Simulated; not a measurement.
**Property card for TiAl₃**

TiAl₃:
```
TiAl3
1.0
   -1.92262     1.92262     4.31107
    1.92262    -1.92262     4.31107
    1.92262     1.92262    -4.31107
Ti Al
1 3
Direct
  0.00000   0.00000   0.00000
  0.50000   0.50000   0.00000
  0.75000   0.25000   0.50000
  0.25000   0.75000   0.50000
```

Space group I4/mmm (No. 139); conventional cell a = b = 3.845 Å, c = 8.622 Å, α = β = γ = 90.00°.

Method: PBE in a plane-wave PAW code. The cell and atoms are relaxed at this level. Other levels are named where they apply.

Cell and energy:

* **Volume per atom**: 15.94 Å³
* **Density**: 3.36 g/cm³
* **Formation energy from the elements (no fitted shifts)**: -0.39 eV/atom

Electronic structure:

- Electronic character: metallic (no gap)
- Density of states at the Fermi level: 0.43 states/eV per atom (mean over ±0.08 eV)

Mechanics:

- Bulk modulus (Birch–Murnaghan fit) = 105 GPa
- Pressure derivative B′ = 4.1
- Elastic constants (relaxed ions, GPa) = C11 = 193, C12 = 84.5, C13 = 45.2, C33 = 216, C44 = 92.5, C66 = 127
- Mechanical stability = stable (all eigenvalues of C positive)
- Hill bulk and shear moduli = 106 and 87.5 GPa
- Young's modulus = 206 GPa
- Poisson's ratio = 0.18
- Debye temperature from the elastic constants = 665 K

Phonons:

* **Highest zone-centre frequency**: 342 cm⁻¹
* **Zone-centre stability**: no imaginary mode at Γ

Charges:

Bader charges: Ti +0.81, Al -0.28 to -0.25 e

Measured values beside these (the calculation is for a static lattice, so differences also hold thermal and zero-point effects unless the basis says static lattice):

| quantity | measured | PBE | basis and source |
|---|---|---|---|
| ΔH_f (eV/atom) | -0.38 | -0.39 | room temperature; 298 K; as given in Amanda Wang, Ryan Kingsbury, Matthew McDermott et al., Scientific Reports (2021), doi:10.1038/s41598-021-94550-5 |

The PBE relaxation kept the symmetry of its start. The run is not spin-polarised. As this level gives no gap, shear constants depend on the k-mesh and smearing (Fermi–Dirac, 0.1 eV here). As this level gives no gap, phonon frequencies hold no LO–TO term and depend on the k-mesh and smearing (Fermi–Dirac, 0.1 eV here). Axis ratios of metals converge slowly with the k-mesh, so a and c are less sure than the volume. The references are the lowest solids computed at this level, not always the standard phases.

Potentials: the later of the program's two PAW sets.
